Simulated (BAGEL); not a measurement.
# C5H9N (SMILES CCCCC#N): HF/STO-3G (density fitting with cc-pvqz-jkfit)

What is the vertical ionisation energy of C5H9N at HF/STO-3G (density fitting with cc-pvqz-jkfit)? 

The results are computed with BAGEL 1.2.2.

7 further runs of the same task are left out: 6 that didn't finish, 1 set aside as unsound or not needed. Runs told in other sessions of the task aren't counted.

**What is known from experiment.**

The measurements concern individual conformers of free C₅H₉N, so each should be compared with a calculation on the same conformer, not with a thermal average. AA is the anti-anti form, AG has its methyl end gauche, and GA has its cyano end gauche.

Millimetre-wave spectroscopy of low-pressure gas with natural isotopic composition gives these ground-state rotational constants [1]:

- AA: A = 15028.687, B = 1334.106 and C = 1263.858 MHz
- AG: A = 11887.577, B = 1486.186 and C = 1415.762 MHz
- GA: A = 7635.625, B = 1788.634 and C = 1554.222 MHz

The standard deviations are at most 0.0022 MHz, and the constants refer to Watson's S reduction in the Iʳ representation [1]. They easily identify the conformer, but their precision far exceeds what an equilibrium structure can be tested against. Zero-point motion usually lowers rotational constants, typically by up to about 1%, although torsional motion in a flexible chain can change the size or even the sign of the shift for a single constant. A close test therefore needs a vibrational correction for each conformer.

Electric dipole moments of AA and GA come from the Stark effect, measured by Fourier-transform microwave spectroscopy in a supersonic expansion in argon [2]. For AA, |μₐ| = 3.9047 ± 0.0032 D and |μ_b| = 1.6662 ± 0.0016 D, with a total of 4.2454 ± 0.0036 D [2]. For GA, |μₐ| = 2.6856 ± 0.0015 D, |μ_b| = 2.8521 ± 0.0036 D and |μ_c| = 0.390 ± 0.017 D, with a total of 3.9368 ± 0.0036 D [2]. The small c component is the least precise and adds little to the total.

These are also ground-state values. Calculations reported with the measurements put the vibrationally averaged total moments about 1% below the equilibrium ones [2]. That shift is larger than the experimental uncertainty of the totals, so it matters when a static dipole is compared.

The ¹⁴N quadrupole coupling constants come from a combined fit that includes earlier molecular-beam hyperfine data [1]:

- AA: χₐₐ = −2.7267 ± 0.0016 and χ_bb = 0.6753 ± 0.0017 MHz
- AG: χₐₐ = −3.6437 ± 0.0022 and χ_bb = 1.9877 ± 0.0021 MHz
- GA: χₐₐ = −0.0413 ± 0.0021 and χ_bb = −1.9351 ± 0.0018 MHz

The third diagonal element follows from the zero trace. A computed field-gradient tensor must first be rotated into the conformer's principal inertial axes. The near-zero χₐₐ of GA reflects the tilt of the cyano group from the a axis, so it tests orientation more than field-gradient strength, and its absolute error is more telling than its percentage error.

Sources

[1] "The quest for complex molecules in space: Laboratory spectroscopy of n-butyl cyanide, n-C4H9CN, in the millimeter wave region and its astronomical search in Sagittarius B2(N)" (2012, arXiv:1204.2686)
[2] "Electric Dipole Moments from Stark Effect in Supersonic Expansion: n-Propanol, n-Butanol, and n-Butyl Cyanide" (2023, doi:10.3390/molecules28041692)

This is context; the session makes no direct comparison.

## 1. The molecule

C5H9N has 15 atoms, charge 0, and is taken as a singlet. As SMILES, `CCCCC#N`. Geometry: relaxed at PBE0-D4/def2-TZVP. This is one conformer, not always the lowest.

Bond lengths: C1–C2 1.518 Å, C2–C3 1.519 Å, C3–C4 1.529 Å, C4–C5 1.455 Å, C5–N6 1.150 Å, C1–H7 1.092 Å, C1–H8 1.093 Å, C1–H9 1.094 Å, C2–H10 1.095 Å, C2–H11 1.096 Å, C3–H12 1.095 Å, C3–H13 1.094 Å, C4–H14 1.095 Å, C4–H15 1.094 Å. Some angles: C1–C2–C3 112.5°, C2–C3–C4 113.4°, C3–C4–C5 112.5°, C4–C5–N6 178.9°, C1–C2–H10 109.8°, C1–C2–H11 109.8°, C3–C2–H10 109.2°, C3–C2–H11 109.2°, C2–C1–H7 111.3°, C2–C1–H8 111.1°.

## 2. A single-point energy at HF/STO-3G (density fitting with cc-pvqz-jkfit)

input.json

```json
{ "bagel": [

{
  "title": "molecule",
  "basis": "sto-3g",
  "df_basis": "cc-pvqz-jkfit",
  "angstrom": true,
  "geometry": [
    { "atom": "C", "xyz": [      -1.123960,       1.207170,      -1.343760 ] },
    { "atom": "C", "xyz": [      -0.761110,       0.358820,      -0.138070 ] },
    { "atom": "C", "xyz": [       0.543340,      -0.395320,      -0.330270 ] },
    { "atom": "C", "xyz": [       0.931100,      -1.255330,       0.873390 ] },
    { "atom": "C", "xyz": [       1.162830,      -0.464260,       2.072230 ] },
    { "atom": "N", "xyz": [       1.344630,       0.179750,       3.007140 ] },
    { "atom": "H", "xyz": [      -2.065500,       1.737260,      -1.187420 ] },
    { "atom": "H", "xyz": [      -0.352090,       1.954930,      -1.545040 ] },
    { "atom": "H", "xyz": [      -1.232750,       0.593880,      -2.242720 ] },
    { "atom": "H", "xyz": [      -0.683690,       0.992730,       0.751380 ] },
    { "atom": "H", "xyz": [      -1.564730,      -0.358310,       0.066190 ] },
    { "atom": "H", "xyz": [       0.467410,      -1.054550,      -1.200870 ] },
    { "atom": "H", "xyz": [       1.352800,       0.310530,      -0.541100 ] },
    { "atom": "H", "xyz": [       0.141660,      -1.980880,       1.094010 ] },
    { "atom": "H", "xyz": [       1.840060,      -1.826410,       0.664910 ] }
  ]
},

{ "title": "hf" },

{ "title": "print", "file": "orbitals.molden", "orbitals": true }

]}
```

The run is started by

```bash
$ BAGEL_NUM_THREADS=1 BAGEL input.json > input.out
```

Log:

```text
* using 1 threads per process

  ===============================================================
  ===============================================================

  *** Geometry ***

  { "atom" : "C", "xyz" : [     -2.123977,      2.281221,     -2.539338 ] },
  { "atom" : "C", "xyz" : [     -1.438289,      0.678072,     -0.260914 ] },
  { "atom" : "C", "xyz" : [      1.026764,     -0.747047,     -0.624120 ] },
  { "atom" : "C", "xyz" : [      1.759524,     -2.372230,      1.650468 ] },
  { "atom" : "C", "xyz" : [      2.197430,     -0.877324,      3.915947 ] },
  { "atom" : "N", "xyz" : [      2.540982,      0.339678,      5.682671 ] },
  { "atom" : "H", "xyz" : [     -3.903229,      3.282946,     -2.243899 ] },
  { "atom" : "H", "xyz" : [     -0.665354,      3.694282,     -2.919702 ] },
  { "atom" : "H", "xyz" : [     -2.329560,      1.122271,     -4.238127 ] },
  { "atom" : "H", "xyz" : [     -1.291987,      1.875988,      1.419902 ] },
  { "atom" : "H", "xyz" : [     -2.956911,     -0.677108,      0.125081 ] },
  { "atom" : "H", "xyz" : [      0.883277,     -1.992811,     -2.269315 ] },
  { "atom" : "H", "xyz" : [      2.556422,      0.586817,     -1.022531 ] },
  { "atom" : "H", "xyz" : [      0.267699,     -3.743321,      2.067379 ] },
  { "atom" : "H", "xyz" : [      3.477209,     -3.451415,      1.256498 ] },

  Number of auxiliary basis functions:     1095

  Since a DF basis is specified, we compute 2- and 3-index integrals:
    o Being stored without compression. Storage requirement is 0.013 GB

  Number of basis functions:       39
  Number of electrons      :       46

    * METHOD: MOLECULE                             1.39

  *** RHF ***

  === Nuclear Repulsion ===
   216.3819714225

      * DIIS with orbital gradients will be used.

  === RHF iteration (sto-3g) ===
      0       -245.86574170          0.01913852           0.11
      1       -245.92041642          0.01688020           0.11
      2       -246.00857135          0.00132140           0.11
      3       -246.00986690          0.00025266           0.11
      4       -246.00992047          0.00007475           0.11
      5       -246.00992602          0.00000837           0.11
      6       -246.00992610          0.00000151           0.11
      7       -246.00992610          0.00000072           0.11
      8       -246.00992610          0.00000046           0.11
      9       -246.00992610          0.00000018           0.11
     10       -246.00992610          0.00000005           0.11
     11       -246.00992610          0.00000002           0.11
     12       -246.00992610          0.00000000           0.11
    * SCF iteration converged.

    * Permanent dipole moment:
           (    0.240522,     0.601588,     1.052391) a.u.

    * METHOD: HF                                   1.66

    * METHOD: PRINT                                0.00

  ===============================================================
```

It took 3.3 s on 1 thread of Arm Neoverse V2, shared host; peak memory 0.12 GiB.

## 3. The doublet cation, same level

calc.json

```json
{ "bagel" : [

{
  "title" : "molecule",
  "basis" : "sto-3g",
  "df_basis" : "cc-pvqz-jkfit",
  "angstrom" : true,
  "geometry" : [
    { "atom" : "C", "xyz" : [   -1.123960,    1.207170,   -1.343760 ] },
    { "atom" : "C", "xyz" : [   -0.761110,    0.358820,   -0.138070 ] },
    { "atom" : "C", "xyz" : [    0.543340,   -0.395320,   -0.330270 ] },
    { "atom" : "C", "xyz" : [    0.931100,   -1.255330,    0.873390 ] },
    { "atom" : "C", "xyz" : [    1.162830,   -0.464260,    2.072230 ] },
    { "atom" : "N", "xyz" : [    1.344630,    0.179750,    3.007140 ] },
    { "atom" : "H", "xyz" : [   -2.065500,    1.737260,   -1.187420 ] },
    { "atom" : "H", "xyz" : [   -0.352090,    1.954930,   -1.545040 ] },
    { "atom" : "H", "xyz" : [   -1.232750,    0.593880,   -2.242720 ] },
    { "atom" : "H", "xyz" : [   -0.683690,    0.992730,    0.751380 ] },
    { "atom" : "H", "xyz" : [   -1.564730,   -0.358310,    0.066190 ] },
    { "atom" : "H", "xyz" : [    0.467410,   -1.054550,   -1.200870 ] },
    { "atom" : "H", "xyz" : [    1.352800,    0.310530,   -0.541100 ] },
    { "atom" : "H", "xyz" : [    0.141660,   -1.980880,    1.094010 ] },
    { "atom" : "H", "xyz" : [    1.840060,   -1.826410,    0.664910 ] }
  ]
},
{ "title" : "uhf", "charge" : 1, "nopen" : 1 },
{ "title" : "print", "file" : "orbitals.molden", "orbitals" : true }

]}
```

The run is started by

```bash
$ BAGEL_NUM_THREADS=1 BAGEL calc.json > calc.out
```

Log:

```text
* using 1 threads per process

  ===============================================================
  ===============================================================

  *** Geometry ***

  { "atom" : "C", "xyz" : [     -2.123977,      2.281221,     -2.539338 ] },
  { "atom" : "C", "xyz" : [     -1.438289,      0.678072,     -0.260914 ] },
  { "atom" : "C", "xyz" : [      1.026764,     -0.747047,     -0.624120 ] },
  { "atom" : "C", "xyz" : [      1.759524,     -2.372230,      1.650468 ] },
  { "atom" : "C", "xyz" : [      2.197430,     -0.877324,      3.915947 ] },
  { "atom" : "N", "xyz" : [      2.540982,      0.339678,      5.682671 ] },
[... 7 lines of this table left out ...]
  { "atom" : "H", "xyz" : [      0.267699,     -3.743321,      2.067379 ] },
  { "atom" : "H", "xyz" : [      3.477209,     -3.451415,      1.256498 ] },

  Number of auxiliary basis functions:     1095

  Since a DF basis is specified, we compute 2- and 3-index integrals:
    o Being stored without compression. Storage requirement is 0.013 GB

  Number of basis functions:       39
  Number of electrons      :       46

    * METHOD: MOLECULE                             1.41

  *** Open-shell HF ***

  === Nuclear Repulsion ===
   216.3819714225

      * DIIS with orbital gradients will be used.

  === UHF iteration (sto-3g) ===
      0       -245.43450173          0.04181148           0.21
      1       -245.52980522          0.03182772           0.21
      2       -245.56448669          0.02649255           0.22
      3       -245.62830165          0.00207432           0.22
      4       -245.63235024          0.00193507           0.22
      5       -245.63360558          0.00183771           0.22
[... 69 lines of this table left out ...]
     75       -245.64383610          0.00000001           0.21
     76       -245.64383610          0.00000001           0.22
    * SCF iteration converged.

    * S^2 (UHF) is 0.7649

    * Permanent dipole moment:
           (   -1.167782,     1.209946,    -1.246911) a.u.

    * METHOD: UHF                                 16.61

    * METHOD: PRINT                                0.00

  ===============================================================
```

Run time: 18 s. Hardware: 1 thread of Arm Neoverse V2, shared host; peak memory 0.12 GiB.

## 4. Results

At HF/STO-3G (density fitting with cc-pvqz-jkfit):

| quantity | value |
| --- | --- |
| singlet C5H9N: total energy | -246.00993 Eh |
| singlet C5H9N: dipole moment | 3.14 D |
| singlet C5H9N: HOMO energy | -10.79 eV |
| singlet C5H9N: LUMO energy | 9.88 eV |
| singlet C5H9N: HOMO–LUMO gap | 20.67 eV |
| doublet cation: total energy | -245.64384 Eh |
| doublet cation: ⟨S²⟩ | 0.765 |
| vertical ionisation energy (to the doublet cation) | 9.962 eV |

What this shows: The vertical ionisation energy comes to 9.96 eV (961 kJ/mol). The negative HOMO energy of the first species, 10.79 eV, lies 0.83 eV above that difference. In a minimal basis such a difference can be off by several eV, whatever the method.
